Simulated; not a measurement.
According to plane-wave PAW r²SCAN, MgTe in the zinc blende structure (F-43m) relaxes to a = 6.465 Å. Te has 4 nearest neighbours from 2.80 Å (tetrahedral); Mg has 4 nearest neighbours from 2.80 Å (tetrahedral). Its formation energy from the elements is -1.06 eV/atom, with no fitted shifts.

It is gapped at this level: 3.11 eV (direct). The valence maximum lies at Γ and the conduction minimum at Γ. Electrons at the band edge weigh 0.19 mₑ (isotropic).

An equation-of-state fit gives a bulk modulus of 37.4 GPa. The relaxed-ion elastic constants in GPa are C11 = 48.4, C12 = 32.0, C44 = 19.2. The elastic constants imply a Debye temperature near 198 K.

Measured, for comparison: gap (eV) 3.67 [0 K or low temperature; 2 K; as given in arXiv:1206.3780] against 3.11 (no spin–orbit coupling). The calculation is for a static lattice.

The r²SCAN relaxation kept the symmetry of its start. The references are the lowest solids computed at this level, not always the standard phases. Spin–orbit coupling is left out wherever it is not named.

Potentials: the later of the program's two PAW sets.
